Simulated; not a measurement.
**AlB (singlet): one geometry, many settings**

Aim: run AlB (singlet) at one geometry under a spread of methods and options, and see what each costs and gives.

The runs use an electronic-structure code, Gaussian basis; the settings change from run to run.

10 further runs of the same task are left out: 4 that didn't finish, 6 set aside as unsound or not needed. Runs told in other sessions of the task aren't counted.

## (1) The system

The geometry is a PBE0/def2-TZVP stationary point (not a proven minimum).

2 atoms, charge 0, spin multiplicity 1.

Atoms are counted from 1 here; the program's logs count them from 0.

Bond lengths: B1–Al2 2.081 Å.

## (2) CASCI(4,8)/cc-pVDZ

The input, in.yaml:

```yaml
crystal:
  periodic: [false, false, false]
  atoms:
    - {symbol: B, position_ang: [0.000000, 0.000000, 0.000000]}
    - {symbol: Al, position_ang: [0.000000, 0.000000, 2.080524]}
basis:
  gaussian: {orbitals: cc-pVDZ}
correlation: {active_space: {window: {electrons: 4, orbitals: 8}, fixed_orbitals: true, states: [{multiplicity: 1, weights: [0.5, 0.5, 0.5]}]}}
scf: {lower_state_search: off}
output: {forces: true}
```

On the command line:

```bash
> dft run in.yaml --threads 1 --pin off --events-out ev --progress --plain --max-ram 2393MiB
```

Output:

```text
Functional definition: HF
  name "HF"
  cite "Fock, Z. Phys. 61, 126 (1930) doi:10.1007/BF01340294"
  parent pbe
  exchange = exact_x
  correlation = 0
these checks for a lower state are left out or cut short: starts, cluster_reference, orbital_swaps, neighbouring_geometries, increment
577 factors; integrals over basis functions are off by at most 1.2e-7 eV
mean field evaluation 1: about -7248.2924 eV, gradient 4.3e0 eV
mean field evaluation 2: about -7248.2935 eV, gradient 4.3e0 eV
mean field evaluation 4: about -7248.5120 eV, gradient 1.1e0 eV
mean field evaluation 8: about -7248.5509 eV, gradient 7.3e-2 eV
mean field evaluation 16: about -7248.8578 eV, gradient 3.9e-1 eV
mean field -7248.86390101 eV, -266.3908349059 hartree, gradient 1.2e-6 eV, S^2 0.000000; 1 other end points of the search recorded, 0 dependent functions left out
reference -7248.86390101 eV, -266.3908349059 hartree; 9, 9 occupied and 23, 23 virtual orbitals, 577 factors
state -7249.75065122 eV, -266.4234223750 hartree
state -7249.72861654 eV, -266.4226126152 hartree
state -7249.61408723 eV, -266.4184037409 hartree
the calculation of the forces begins
Total energy: -7249.69778500 eV, -266.4214795770 hartree
Atom 0 at     0.000000     0.000000     0.000000 Å, force    -0.000001     0.000000     0.158374 eV/Å
Atom 1 at     0.000000     0.000000     2.080524 Å, force     0.000001    -0.000000    -0.158374 eV/Å
Dipole moment:     0.420462    -0.000000     0.269825 e Å
Checks for a lower state left out: starts, cluster_reference, orbital_swaps, neighbouring_geometries, increment
```

Run time: 0.75 s. Hardware: 1 thread of Arm Neoverse N1, shared host.

From the report: 400 determinants; active occupations (of the averaged states) 1.85, 1.10, 0.52, 0.43, 0.05, 0.04, 0.01, 0.00.

## (3) CISDT/6-31G*

The input, in.yaml:

```yaml
crystal:
  periodic: [false, false, false]
  atoms:
    - {symbol: B, position_ang: [0.000000, 0.000000, 0.000000]}
    - {symbol: Al, position_ang: [0.000000, 0.000000, 2.080524]}
basis:
  gaussian: {orbitals: "6-31G*", point_charges: [{charge: -1.00, position_ang: [4.562, -0.904, -0.112]}]}
correlation: {active_space: {ras: {orbitals: [3, 0, 25], electrons: 6, max_holes: 3, max_particles: 3}, fixed_orbitals: true}}
```

The command is unchanged.

Output:

```text
Functional definition: HF
  name "HF"
  cite "Fock, Z. Phys. 61, 126 (1930) doi:10.1007/BF01340294"
  parent pbe
  exchange = exact_x
  correlation = 0
304 factors; integrals over basis functions are off by at most 1.4e-3 eV
mean field evaluation 1: about -7247.6805 eV, gradient 5.9e0 eV
mean field evaluation 2: about -7247.6819 eV, gradient 5.9e0 eV
mean field evaluation 4: about -7248.0222 eV, gradient 1.4e0 eV
mean field evaluation 8: about -7248.0982 eV, gradient 1.1e-1 eV
mean field evaluation 16: about -7248.0985 eV, gradient 2.1e-3 eV
mean field evaluation 32: about -7248.5802 eV, gradient 4.6e-1 eV
mean field -7248.60151662 eV, -266.3811924572 hartree, gradient 6.9e-6 eV, S^2 0.000000; 8 other end points of the search recorded, 0 dependent functions left out
reference -7248.60151662 eV, -266.3811924572 hartree; 9, 9 occupied and 25, 25 virtual orbitals, 304 factors
state -7252.23117516 eV, -266.5145799481 hartree
Total energy: -7252.23117516 eV, -266.5145799481 hartree
```

Run time: 2.5 s. Hardware: 1 thread of Arm Neoverse N1, shared host.

From the report: 147,176 determinants.

## (4) BCCD on UHF/cc-pVTZ

The input, in.yaml:

```yaml
crystal:
  periodic: [false, false, false]
  atoms:
    - {symbol: B, position_ang: [0.000000, 0.000000, 0.000000]}
    - {symbol: Al, position_ang: [0.000000, 0.000000, 2.080524]}
basis:
  gaussian: {orbitals: cc-pVTZ, fitting: {mean_field: def2-universal-jkfit}}
magnetization: {spin_polarized: true, initial_magnetization: 0}
correlation: {method: bccd, electrons: valence}
accuracy: high
scf: {omitted_lower_state_checks: [cluster_reference]}
output: {forces: true}
```

The command is unchanged.

Output:

```text
Functional definition: HF
  name "HF"
  cite "Fock, Z. Phys. 61, 126 (1930) doi:10.1007/BF01340294"
  parent pbe
  exchange = exact_x
  correlation = 0
these checks for a lower state are left out or cut short: cluster_reference
203 factors; integrals over basis functions are off by at most 2.6e-1 eV
mean field evaluation 1: about -7248.5114 eV, gradient 3.7e0 eV
mean field evaluation 2: about -7248.7155 eV, gradient 1.6e0 eV
mean field evaluation 4: about -7248.7947 eV, gradient 5.0e-1 eV
mean field evaluation 8: about -7248.8176 eV, gradient 2.5e-8 eV
mean field evaluation 16: about -7250.3898 eV, gradient 2.0e0 eV
mean field evaluation 32: about -7249.2905 eV, gradient 1.6e0 eV
mean field evaluation 64: about -7249.6242 eV, gradient 6.8e-2 eV
mean field evaluation 96: about -7250.3364 eV, gradient 3.7e-4 eV
mean field evaluation 128: about -7250.3844 eV, gradient 1.3e0 eV
mean field evaluation 160: about -7247.9095 eV, gradient 5.1e0 eV
mean field evaluation 192: about -7248.8092 eV, gradient 5.5e-1 eV
mean field evaluation 224: about -7250.0617 eV, gradient 4.0e-1 eV
mean field -7250.51550051 eV, -266.4515300679 hartree, gradient 1.3e-8 eV, S^2 1.269940; 26 other end points of the search recorded, 0 dependent functions left out
6 core orbitals not correlated: weight in the atoms' cores, before any rotation towards them, 1.000 or more for the frozen orbitals, at most 0.000 for the correlated occupied ones
reference -7250.51550051 eV, -266.4515300679 hartree; 3, 3 occupied and 55, 55 virtual orbitals, 203 factors
second order -2.33905519 eV of doubles, -0.00000000 eV of singles
cycle   1  -2.90274558 eV  change   -5.6e-1 eV  update   9.1e-2
cycle   2  -3.28760855 eV  change   -3.8e-1 eV  update   5.4e-2
cycle   3  -3.34595786 eV  change   -5.8e-2 eV  update   2.8e-2
cycle   4  -3.35254408 eV  change   -6.6e-3 eV  update   1.5e-2
cycle   5  -3.35890930 eV  change   -6.4e-3 eV  update   8.1e-3
cycle   6  -3.35587103 eV  change    3.0e-3 eV  update   4.7e-3
cycle   7  -3.35957939 eV  change   -3.7e-3 eV  update   3.5e-3
cycle   8  -3.36471964 eV  change   -5.1e-3 eV  update   2.4e-3
cycle   9  -3.36230784 eV  change    2.4e-3 eV  update   1.2e-3
cycle  10  -3.36444144 eV  change   -2.1e-3 eV  update   6.2e-4
cycle  11  -3.36419420 eV  change    2.5e-4 eV  update   3.4e-4
cycle  12  -3.36404689 eV  change    1.5e-4 eV  update   2.1e-4
cycle  13  -3.36385988 eV  change    1.9e-4 eV  update   1.4e-4
cycle  14  -3.36383267 eV  change    2.7e-5 eV  update   1.0e-4
cycle  15  -3.36381733 eV  change    1.5e-5 eV  update   6.9e-5
cycle  16  -3.36376625 eV  change    5.1e-5 eV  update   4.8e-5
cycle  17  -3.36374398 eV  change    2.2e-5 eV  update   3.3e-5
cycle  18  -3.36372055 eV  change    2.3e-5 eV  update   2.1e-5
cycle  19  -3.36371899 eV  change    1.6e-6 eV  update   1.2e-5
cycle  20  -3.36371343 eV  change    5.6e-6 eV  update   6.1e-6
cycle  21  -3.36371197 eV  change    1.5e-6 eV  update   4.0e-6
cycle  22  -3.36371204 eV  change   -6.4e-8 eV  update   2.6e-6
cycle  23  -3.36371458 eV  change   -2.5e-6 eV  update   1.6e-6
cycle  24  -3.36371517 eV  change   -5.9e-7 eV  update   8.6e-7
cycle  25  -3.36371525 eV  change   -8.0e-8 eV  update   5.0e-7
cycle  26  -3.36371498 eV  change    2.6e-7 eV  update   2.7e-7
cycle  27  -3.36371513 eV  change   -1.5e-7 eV  update   1.5e-7
cycle  28  -3.36371518 eV  change   -4.5e-8 eV  update   1.0e-7
cycle  29  -3.36371521 eV  change   -3.1e-8 eV  update   7.2e-8
cycle  30  -3.36371523 eV  change   -1.8e-8 eV  update   4.8e-8
cycle  31  -3.36371533 eV  change   -9.6e-8 eV  update   9.4e-8
cycle  32  -3.36371536 eV  change   -3.4e-8 eV  update   4.9e-8
cycle  33  -3.36371539 eV  change   -3.4e-8 eV  update   2.3e-8
cycle  34  -3.36371540 eV  change   -8.7e-9 eV  update   1.2e-8
cycle  35  -3.36371540 eV  change    1.8e-9 eV  update   6.2e-9
cycle  36  -3.36371540 eV  change    4.8e-9 eV  update   3.7e-9
cycle  37  -3.36371539 eV  change   9.1e-10 eV  update   2.1e-9
cycle  38  -3.36371539 eV  change   5.8e-10 eV  update   1.1e-9
cycle  39  -3.36371539 eV  change   4.0e-10 eV  update  6.9e-10
WARN: the results are in doubt because among natural orbitals full CI differs from the method by +0.308 eV
the calculation of the forces begins
Total energy: -7253.87921591 eV, -266.5751443287 hartree
Atom 0 at     0.000000     0.000000     0.000000 Å, force     0.000000     0.000000    -1.437418 eV/Å
Atom 1 at     0.000000     0.000000     2.080524 Å, force    -0.000000    -0.000000     1.437418 eV/Å
Dipole moment:     0.000000     0.000000     0.204150 e Å
In doubt: among natural orbitals full CI differs from the method by +0.308 eV
Checks for a lower state left out: cluster_reference
```

Wall time 17 s (1 thread of Arm Neoverse N1, shared host); peak memory 0.29 GiB.

From the report: ⟨S²⟩ of the determinant 1.270 (pure singlet: 0.00); correlation -3.3637 eV; largest double amplitude 0.07. The determinant of BCCD (⟨S²⟩ 1.27) is far from a pure spin state, so its energy mixes those of several spin states; that is harmless only where they are near-degenerate. Mind the lines of doubt at the end of the log.

## (5) BCCD(T) on RHF/6-31G*

The input, in.yaml:

```yaml
crystal:
  periodic: [false, false, false]
  atoms:
    - {symbol: B, position_ang: [0.000000, 0.000000, 0.000000]}
    - {symbol: Al, position_ang: [0.000000, 0.000000, 2.080524]}
basis:
  gaussian: {orbitals: "6-31G*"}
magnetization: {spin_polarized: false}
correlation: {method: bccd_t, electrons: valence}
output: {forces: true}
```

The command is unchanged.

Output:

```text
Functional definition: HF
  name "HF"
  cite "Fock, Z. Phys. 61, 126 (1930) doi:10.1007/BF01340294"
  parent pbe
  exchange = exact_x
  correlation = 0
304 factors; integrals over basis functions are off by at most 1.4e-3 eV
mean field evaluation 1: about -7247.6253 eV, gradient 4.7e0 eV
mean field evaluation 2: about -7247.6268 eV, gradient 4.7e0 eV
mean field evaluation 4: about -7247.8642 eV, gradient 1.2e0 eV
mean field evaluation 8: about -7247.9221 eV, gradient 9.7e-2 eV
mean field evaluation 16: about -7248.2119 eV, gradient 5.3e-1 eV
mean field evaluation 32: about -7247.8952 eV, gradient 7.4e-1 eV
mean field evaluation 64: about -7248.2265 eV, gradient 1.6e-5 eV
mean field evaluation 96: about -7248.2263 eV, gradient 6.3e-1 eV
mean field evaluation 128: about -7248.2280 eV, gradient 4.7e-2 eV
mean field evaluation 160: about -7248.2302 eV, gradient 2.7e-1 eV
mean field evaluation 192: about -7248.0330 eV, gradient 4.3e-1 eV
mean field evaluation 224: about -7241.0216 eV, gradient 2.2e-1 eV
mean field evaluation 256: about -7247.9257 eV, gradient 5.0e-2 eV
mean field evaluation 288: about -7247.4814 eV, gradient 3.4e0 eV
mean field -7248.22818262 eV, -266.3674726859 hartree, gradient 2.1e-6 eV, S^2 0.000000; 15 other end points of the search recorded, 0 dependent functions left out; unrestricted orbitals would lower it
mean field evaluation 320: about -7249.0892 eV, gradient 1.7e0 eV
determinant -7248.22818262 eV, -266.3674726859 hartree, with singles and doubles -7251.78880529 eV, -266.4983231555 hartree
determinant -7248.22654416 eV, -266.3674124735 hartree, with singles and doubles -7251.76969180 eV, -266.4976207477 hartree
determinant -7247.92238526 eV, -266.3562348399 hartree, with singles and doubles -7252.10338308 eV, -266.5098836759 hartree
determinant -7241.04344898 eV, -266.1034385945 hartree, with singles and doubles -7245.95077428 eV, -266.2837794731 hartree
determinant -7248.22818262 eV, -266.3674726859 hartree, with singles and doubles -7251.81032346 eV, -266.4991139336 hartree
determinant -7248.22654416 eV, -266.3674124735 hartree, with singles and doubles -7251.80640109 eV, -266.4989697891 hartree
determinant -7247.92238526 eV, -266.3562348399 hartree, with singles and doubles -7252.10800450 eV, -266.5100535099 hartree
mean field evaluation 352: about -7247.8978 eV, gradient 5.2e-1 eV
mean field evaluation 384: about -7249.5837 eV, gradient 6.1e-1 eV
mean field evaluation 416: about -7248.8390 eV, gradient 2.0e-4 eV
mean field evaluation 448: about -7249.5068 eV, gradient 5.1e-1 eV
mean field evaluation 480: about -7249.6086 eV, gradient 5.0e-1 eV
mean field evaluation 512: about -7249.6192 eV, gradient 1.1e-1 eV
mean field evaluation 544: about -7249.4150 eV, gradient 2.2e-3 eV
unrestricted determinant -7249.62049829 eV, -266.4186393428 hartree, S^2 1.2522
6 core orbitals not correlated: weight in the atoms' cores, before any rotation towards them, 1.000 or more for the frozen orbitals, at most 0.000 for the correlated occupied ones
reference -7247.92238526 eV, -266.3562348399 hartree; 3, 3 occupied and 25, 25 virtual orbitals, 304 factors
second order -3.14993372 eV of doubles, -0.00000000 eV of singles
cycle   1  -4.13756658 eV  change    4.8e-2 eV  update   2.7e-2
cycle   2  -4.15122147 eV  change   -1.4e-2 eV  update   7.1e-3
cycle   3  -4.14482165 eV  change    6.4e-3 eV  update   3.8e-3
cycle   4  -4.14153345 eV  change    3.3e-3 eV  update   2.5e-3
cycle   5  -4.14168879 eV  change   -1.6e-4 eV  update   1.6e-3
cycle   6  -4.14127540 eV  change    4.1e-4 eV  update   1.0e-3
cycle   7  -4.14096583 eV  change    3.1e-4 eV  update   5.5e-4
cycle   8  -4.14040869 eV  change    5.6e-4 eV  update   3.2e-4
cycle   9  -4.14015320 eV  change    2.6e-4 eV  update   1.6e-4
cycle  10  -4.14010885 eV  change    4.4e-5 eV  update   6.2e-5
cycle  11  -4.14013671 eV  change   -2.8e-5 eV  update   2.4e-5
cycle  12  -4.14014349 eV  change   -6.8e-6 eV  update   6.9e-6
cycle  13  -4.14014861 eV  change   -5.1e-6 eV  update   2.5e-6
cycle  14  -4.14015042 eV  change   -1.8e-6 eV  update   1.3e-6
cycle  15  -4.14015030 eV  change    1.2e-7 eV  update   9.3e-7
cycle  16  -4.14015014 eV  change    1.6e-7 eV  update   6.8e-7
perturbative correction -0.32463743 eV, -0.0119302056 hartree
the calculation of the forces begins
Total energy: -7252.38717282 eV, -266.5203127567 hartree
Atom 0 at     0.000000     0.000000     0.000000 Å, force    -0.000000     0.000000    -0.137268 eV/Å
Atom 1 at     0.000000     0.000000     2.080524 Å, force    -0.000000     0.000000     0.137268 eV/Å
Dipole moment:    -0.000000    -0.000000     0.162228 e Å
```

Wall time 3.3 s (1 thread of Arm Neoverse N1, shared host).

From the report: correlation -4.4648 eV; largest double amplitude 0.18.

[end of part 1 of 2]
